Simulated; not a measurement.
# The carbon atom (triplet): wave-function methods side by side, def2-TZVPP

Aim: climb from Hartree-Fock through coupled cluster and multireference methods for the carbon atom (triplet) at one geometry and basis, and see what each rung misses.

Computed with an electronic-structure code, Gaussian basis. Level: def2-TZVPP, core rule «outside noble gas», up to 1 orbitals frozen.

To be run: UHF; CCSD(T) on ROHF; CCSD(T) on UHF; BCCD(T) on ROHF; CISD; CCSDT(Q) on ROHF; CCSDT(Q) on UHF; CASSCF and MRCISD+Q, 4 electrons in 4 orbitals; CASSCF and MRCISD+Q(relaxed), 4 electrons in 4 orbitals; CASSCF and NEVPT4(SD), 4 electrons in 4 orbitals; CASSCF and NEVPT2, 4 electrons in 4 orbitals.

### 1 The atom

A free atom, in its lowest state of this spin that the program finds.

1 atom, charge 0, spin multiplicity 3.

In the tables R marks a restricted open-shell determinant and U an unrestricted one; 'valence' is the active space of 4 electrons in 4 orbitals; energies count from the table's Hartree-Fock row.

### 2 UHF

File in.yaml:

```yaml
crystal:
  periodic: [false, false, false]
  atoms:
    - {symbol: C, position_ang: [0.000000, 0.000000, 0.000000]}
basis:
  gaussian: {orbitals: def2-TZVPP}
magnetization: {spin_polarized: true, initial_magnetization: 2}
hamiltonian: {xc: hf}
output: {orbitals: {seedname: orbitals}}
```

On the command line:

```sh
> dft run in.yaml --threads 1 --pin off --events-out ev --progress --plain --max-ram 2393MiB
```

The log of the run:

```text
Functional definition: HF
  name "HF"
  cite "Fock, Z. Phys. 61, 126 (1930) doi:10.1007/BF01340294"
  parent pbe
  exchange = exact_x
  correlation = 0
233 factors; their error is unknown
mean field evaluation 1: about -1025.3018 eV, gradient 6.5e0 eV
mean field evaluation 2: about -1025.6183 eV, gradient 2.1e0 eV
mean field evaluation 4: about -1025.6537 eV, gradient 9.5e-2 eV
mean field evaluation 8: about -1025.6646 eV, gradient 3.9e-6 eV
mean field evaluation 16: about -1025.6646 eV, gradient 3.4e-5 eV
mean field -1025.66458727 eV, -37.6924783617 hartree, gradient 3.9e-6 eV, S^2 2.009981; 3 other end points of the search recorded, 0 dependent functions left out
reference -1025.66458727 eV, -37.6924783617 hartree; 4, 2 occupied and 27, 29 virtual orbitals, 233 factors
Total energy: -1025.66458727 eV, -37.6924783617 hartree
```

Run time: 0.09 s. Hardware: 1 thread of Arm Neoverse V2, shared host.

From the report: ⟨S²⟩ of the determinant 2.010 (pure triplet: 2.00).

### 3 CCSD(T) on ROHF

File in.yaml:

```yaml
crystal:
  periodic: [false, false, false]
  atoms:
    - {symbol: C, position_ang: [0.000000, 0.000000, 0.000000]}
basis:
  gaussian: {orbitals: def2-TZVPP}
magnetization: {spin_polarized: false, initial_magnetization: 2}
correlation: {method: ccsd_t, electrons: outside_noble_gas}
```

Launched as before.

The log of the run:

```text
Functional definition: HF
  name "HF"
  cite "Fock, Z. Phys. 61, 126 (1930) doi:10.1007/BF01340294"
  parent pbe
  exchange = exact_x
  correlation = 0
190 factors; integrals over basis functions are off by at most 5.4e-5 eV
mean field evaluation 1: about -1024.7963 eV, gradient 6.9e0 eV
mean field evaluation 2: about -1024.7963 eV, gradient 6.9e0 eV
mean field evaluation 4: about -1025.5223 eV, gradient 1.2e0 eV
mean field evaluation 8: about -1025.5297 eV, gradient 6.5e-5 eV
mean field evaluation 16: about -1025.5297 eV, gradient 8.4e-3 eV
mean field evaluation 32: about -1025.5297 eV, gradient 3.0e-2 eV
mean field evaluation 64: about -1025.5297 eV, gradient 7.0e-2 eV
mean field -1025.52967665 eV, -37.6875204880 hartree, gradient 1.6e-6 eV, S^2 2.000000; 4 other end points of the search recorded, 0 dependent functions left out
1 core orbitals not correlated: weight in the atoms' cores, before any rotation towards them, 1.000 or more for the frozen orbitals, at most 0.000 for the correlated occupied ones
reference -1025.52967665 eV, -37.6875204880 hartree; 3, 1 occupied and 27, 29 virtual orbitals, 190 factors
second order -1.84162014 eV of doubles, -0.08779472 eV of singles
cycle   1  -2.30760493 eV  change   -3.8e-1 eV  update   4.6e-2
cycle   2  -2.46869380 eV  change   -1.6e-1 eV  update   1.9e-2
cycle   3  -2.48371167 eV  change   -1.5e-2 eV  update   5.2e-3
cycle   4  -2.48505426 eV  change   -1.3e-3 eV  update   8.6e-4
cycle   5  -2.48475155 eV  change    3.0e-4 eV  update   1.2e-4
cycle   6  -2.48486045 eV  change   -1.1e-4 eV  update   2.6e-5
cycle   7  -2.48484076 eV  change    2.0e-5 eV  update   6.4e-6
cycle   8  -2.48484105 eV  change   -2.9e-7 eV  update   9.6e-7
perturbative correction -0.05800953 eV, -0.0021318110 hartree
Total energy: -1028.07252723 eV, -37.7809685231 hartree
```

It took 0.27 s on 1 thread of Arm Neoverse V2, shared host.

From the report: correlation -2.5429 eV; T1 0.020; largest double amplitude 0.10.

### 4 CCSD(T) on UHF

File in.yaml:

```yaml
crystal:
  periodic: [false, false, false]
  atoms:
    - {symbol: C, position_ang: [0.000000, 0.000000, 0.000000]}
basis:
  gaussian: {orbitals: def2-TZVPP}
magnetization: {spin_polarized: true, initial_magnetization: 2}
correlation: {method: ccsd_t, electrons: outside_noble_gas}
```

Same command.

The log of the run:

```text
Functional definition: HF
  name "HF"
  cite "Fock, Z. Phys. 61, 126 (1930) doi:10.1007/BF01340294"
  parent pbe
  exchange = exact_x
  correlation = 0
190 factors; integrals over basis functions are off by at most 5.4e-5 eV
mean field evaluation 1: about -1025.3110 eV, gradient 6.5e0 eV
mean field evaluation 2: about -1025.3115 eV, gradient 6.5e0 eV
mean field evaluation 4: about -1025.6633 eV, gradient 3.1e-1 eV
mean field evaluation 8: about -1025.6646 eV, gradient 2.7e-4 eV
mean field evaluation 16: about -1025.6646 eV, gradient 3.0e-2 eV
mean field evaluation 32: about -1025.6656 eV, gradient 4.3e-3 eV
mean field evaluation 64: about -1025.6644 eV, gradient 9.6e-2 eV
mean field -1025.66459929 eV, -37.6924788034 hartree, gradient 1.7e-6 eV, S^2 2.009981; 4 other end points of the search recorded, 0 dependent functions left out
1 core orbitals not correlated: weight in the atoms' cores, before any rotation towards them, 1.000 or more for the frozen orbitals, at most 0.000 for the correlated occupied ones
reference -1025.66459929 eV, -37.6924788034 hartree; 3, 1 occupied and 27, 29 virtual orbitals, 190 factors
second order -1.79894479 eV of doubles, -0.00000000 eV of singles
cycle   1  -2.16640676 eV  change   -3.7e-1 eV  update   4.6e-2
cycle   2  -2.33837759 eV  change   -1.7e-1 eV  update   2.1e-2
cycle   3  -2.35347422 eV  change   -1.5e-2 eV  update   5.2e-3
cycle   4  -2.35456517 eV  change   -1.1e-3 eV  update   8.5e-4
cycle   5  -2.35418625 eV  change    3.8e-4 eV  update   1.6e-4
cycle   6  -2.35438302 eV  change   -2.0e-4 eV  update   3.7e-5
cycle   7  -2.35433105 eV  change    5.2e-5 eV  update   8.8e-6
cycle   8  -2.35433797 eV  change   -6.9e-6 eV  update   2.5e-6
cycle   9  -2.35433633 eV  change    1.6e-6 eV  update   7.0e-7
perturbative correction -0.05525536 eV, -0.0020305969 hartree
Total energy: -1028.07419098 eV, -37.7810296647 hartree
```

Wall time 0.27 s (1 thread of Arm Neoverse V2, shared host).

From the report: ⟨S²⟩ of the determinant 2.010 (pure triplet: 2.00); correlation -2.4096 eV; T1 0.009; largest double amplitude 0.10.

### 5 BCCD(T) on ROHF

File in.yaml:

```yaml
crystal:
  periodic: [false, false, false]
  atoms:
    - {symbol: C, position_ang: [0.000000, 0.000000, 0.000000]}
basis:
  gaussian: {orbitals: def2-TZVPP}
magnetization: {spin_polarized: false, initial_magnetization: 2}
correlation: {method: bccd_t, electrons: outside_noble_gas}
```

The command is unchanged.

The log of the run:

```text
Functional definition: HF
  name "HF"
  cite "Fock, Z. Phys. 61, 126 (1930) doi:10.1007/BF01340294"
  parent pbe
  exchange = exact_x
  correlation = 0
190 factors; integrals over basis functions are off by at most 5.4e-5 eV
mean field evaluation 1: about -1024.7963 eV, gradient 6.9e0 eV
mean field evaluation 2: about -1024.7963 eV, gradient 6.9e0 eV
mean field evaluation 4: about -1025.5223 eV, gradient 1.2e0 eV
mean field evaluation 8: about -1025.5297 eV, gradient 6.5e-5 eV
mean field evaluation 16: about -1025.5297 eV, gradient 8.4e-3 eV
mean field evaluation 32: about -1025.5297 eV, gradient 3.0e-2 eV
mean field evaluation 64: about -1025.5297 eV, gradient 7.0e-2 eV
mean field -1025.52967665 eV, -37.6875204880 hartree, gradient 1.6e-6 eV, S^2 2.000000; 4 other end points of the search recorded, 0 dependent functions left out
1 core orbitals not correlated: weight in the atoms' cores, before any rotation towards them, 1.000 or more for the frozen orbitals, at most 0.000 for the correlated occupied ones
reference -1025.52967665 eV, -37.6875204880 hartree; 3, 1 occupied and 27, 29 virtual orbitals, 190 factors
second order -1.84162014 eV of doubles, -0.08779472 eV of singles
cycle   1  -2.31383272 eV  change   -3.8e-1 eV  update   4.6e-2
cycle   2  -2.46862207 eV  change   -1.5e-1 eV  update   1.9e-2
cycle   3  -2.48466035 eV  change   -1.6e-2 eV  update   5.2e-3
cycle   4  -2.48651197 eV  change   -1.9e-3 eV  update   9.4e-4
cycle   5  -2.48635780 eV  change    1.5e-4 eV  update   1.4e-4
cycle   6  -2.48637218 eV  change   -1.4e-5 eV  update   3.0e-5
cycle   7  -2.48637131 eV  change    8.7e-7 eV  update   7.2e-6
cycle   8  -2.48636540 eV  change    5.9e-6 eV  update   1.3e-6
cycle   9  -2.48636707 eV  change   -1.7e-6 eV  update   3.0e-7
perturbative correction -0.05641197 eV, -0.0020731017 hartree
Total energy: -1028.07245570 eV, -37.7809658943 hartree
```

Run time: 0.39 s. Hardware: 1 thread of Arm Neoverse V2, shared host.

From the report: correlation -2.5428 eV; largest double amplitude 0.10.

### 6 CISD

in.yaml, as its differences from that of step 5:

```diff
@@ -7,2 +7,2 @@
 magnetization: {spin_polarized: false, initial_magnetization: 2}
-correlation: {method: bccd_t, electrons: outside_noble_gas}
+correlation: {active_space: {ras: {orbitals: [1, 2, 27], electrons: 4, max_holes: 2, max_particles: 2}, fixed_orbitals: true}}
```

Same command.

The log of the run:

```text
Functional definition: HF
  name "HF"
  cite "Fock, Z. Phys. 61, 126 (1930) doi:10.1007/BF01340294"
  parent pbe
  exchange = exact_x
  correlation = 0
190 factors; integrals over basis functions are off by at most 5.4e-5 eV
mean field evaluation 1: about -1024.7963 eV, gradient 6.9e0 eV
mean field evaluation 2: about -1024.7963 eV, gradient 6.9e0 eV
mean field evaluation 4: about -1025.5223 eV, gradient 1.2e0 eV
mean field evaluation 8: about -1025.5297 eV, gradient 6.5e-5 eV
mean field evaluation 16: about -1025.5297 eV, gradient 1.1e-4 eV
mean field evaluation 32: about -1025.5297 eV, gradient 1.6e-6 eV
mean field -1025.52967665 eV, -37.6875204880 hartree, gradient 1.6e-6 eV, S^2 2.000000; 3 other end points of the search recorded, 0 dependent functions left out
reference -1025.52967665 eV, -37.6875204880 hartree; 4, 2 occupied and 27, 29 virtual orbitals, 190 factors
state -1028.01039439 eV, -37.7786851834 hartree
Total energy: -1028.01039439 eV, -37.7786851834 hartree
```

Wall time 0.78 s (1 thread of Arm Neoverse V2, shared host).

From the report: 1,224 determinants.

### 7 CCSDT(Q) on ROHF

File in.yaml:

```yaml
crystal:
  periodic: [false, false, false]
  atoms:
    - {symbol: C, position_ang: [0.000000, 0.000000, 0.000000]}
basis:
  gaussian: {orbitals: def2-TZVPP}
magnetization: {spin_polarized: false, initial_magnetization: 2}
correlation: {method: ccsdt_q, electrons: outside_noble_gas}
```

Same command.

The log of the run:

```text
Functional definition: HF
  name "HF"
  cite "Fock, Z. Phys. 61, 126 (1930) doi:10.1007/BF01340294"
  parent pbe
  exchange = exact_x
  correlation = 0
292 factors; integrals over basis functions are off by at most 3.4e-8 eV
mean field evaluation 1: about -1024.7963 eV, gradient 6.9e0 eV
mean field evaluation 2: about -1024.7963 eV, gradient 6.9e0 eV
mean field evaluation 4: about -1025.5223 eV, gradient 1.2e0 eV
mean field evaluation 8: about -1025.5297 eV, gradient 6.5e-5 eV
mean field evaluation 16: about -1025.5297 eV, gradient 8.4e-3 eV
mean field evaluation 32: about -1025.5297 eV, gradient 3.0e-2 eV
mean field evaluation 64: about -1025.5297 eV, gradient 7.0e-2 eV
mean field -1025.52967717 eV, -37.6875205072 hartree, gradient 1.6e-6 eV, S^2 2.000000; 4 other end points of the search recorded, 0 dependent functions left out
1 core orbitals not correlated: weight in the atoms' cores, before any rotation towards them, 1.000 or more for the frozen orbitals, at most 0.000 for the correlated occupied ones
reference -1025.52967717 eV, -37.6875205072 hartree; 3, 1 occupied and 27, 29 virtual orbitals, 292 factors
second order -1.84162743 eV of doubles, -0.08779479 eV of singles
cycle   1  -2.30761062 eV  change   -3.8e-1 eV  update   4.9e-2
cycle   2  -2.54330073 eV  change   -2.4e-1 eV  update   2.3e-2
cycle   3  -2.55360169 eV  change   -1.0e-2 eV  update   5.3e-3
cycle   4  -2.55680333 eV  change   -3.2e-3 eV  update   1.0e-3
cycle   5  -2.55568004 eV  change    1.1e-3 eV  update   2.3e-4
cycle   6  -2.55587066 eV  change   -1.9e-4 eV  update   5.7e-5
cycle   7  -2.55585595 eV  change    1.5e-5 eV  update   1.6e-5
cycle   8  -2.55584540 eV  change    1.1e-5 eV  update   5.5e-6
cycle   9  -2.55584779 eV  change   -2.4e-6 eV  update   1.7e-6
cycle  10  -2.55584773 eV  change    6.2e-8 eV  update   3.5e-7
perturbative correction -0.00094764 eV, -0.0000348250 hartree
Total energy: -1028.08647254 eV, -37.7814810039 hartree
```

Wall time 1.3 s (1 thread of Arm Neoverse V2, shared host).

From the report: correlation -2.5568 eV; T1 0.020; largest double amplitude 0.11.

### 8 CCSDT(Q) on UHF

File in.yaml:

```yaml
crystal:
  periodic: [false, false, false]
  atoms:
    - {symbol: C, position_ang: [0.000000, 0.000000, 0.000000]}
basis:
  gaussian: {orbitals: def2-TZVPP}
magnetization: {spin_polarized: true, initial_magnetization: 2}
correlation: {method: ccsdt_q, electrons: outside_noble_gas}
```

Same command.

The log of the run:

```text
Functional definition: HF
  name "HF"
  cite "Fock, Z. Phys. 61, 126 (1930) doi:10.1007/BF01340294"
  parent pbe
  exchange = exact_x
  correlation = 0
292 factors; integrals over basis functions are off by at most 3.4e-8 eV
mean field evaluation 1: about -1025.3110 eV, gradient 6.5e0 eV
mean field evaluation 2: about -1025.3115 eV, gradient 6.5e0 eV
mean field evaluation 4: about -1025.6633 eV, gradient 3.1e-1 eV
mean field evaluation 8: about -1025.6646 eV, gradient 2.7e-4 eV
mean field evaluation 16: about -1025.6646 eV, gradient 3.0e-2 eV
mean field evaluation 32: about -1025.6656 eV, gradient 4.3e-3 eV
mean field evaluation 64: about -1025.6644 eV, gradient 9.6e-2 eV
mean field -1025.66459998 eV, -37.6924788288 hartree, gradient 1.7e-6 eV, S^2 2.009981; 4 other end points of the search recorded, 0 dependent functions left out
1 core orbitals not correlated: weight in the atoms' cores, before any rotation towards them, 1.000 or more for the frozen orbitals, at most 0.000 for the correlated occupied ones
reference -1025.66459998 eV, -37.6924788288 hartree; 3, 1 occupied and 27, 29 virtual orbitals, 292 factors
second order -1.79895168 eV of doubles, -0.00000000 eV of singles
cycle   1  -2.16641223 eV  change   -3.7e-1 eV  update   4.9e-2
cycle   2  -2.41340634 eV  change   -2.5e-1 eV  update   2.4e-2
cycle   3  -2.42083995 eV  change   -7.4e-3 eV  update   5.1e-3
cycle   4  -2.42352338 eV  change   -2.7e-3 eV  update   1.0e-3
cycle   5  -2.42240070 eV  change    1.1e-3 eV  update   2.7e-4
cycle   6  -2.42262038 eV  change   -2.2e-4 eV  update   7.6e-5
cycle   7  -2.42265133 eV  change   -3.1e-5 eV  update   2.1e-5
cycle   8  -2.42262400 eV  change    2.7e-5 eV  update   7.4e-6
cycle   9  -2.42262909 eV  change   -5.1e-6 eV  update   2.2e-6
cycle  10  -2.42262888 eV  change    2.1e-7 eV  update   4.7e-7
perturbative correction -0.00091750 eV, -0.0000337174 hartree
Total energy: -1028.08814636 eV, -37.7815425156 hartree
```

Wall time 1.3 s (1 thread of Arm Neoverse V2, shared host).

From the report: ⟨S²⟩ of the determinant 2.010 (pure triplet: 2.00); correlation -2.4235 eV; T1 0.009; largest double amplitude 0.11.

(Continued in part 2 of 2.)
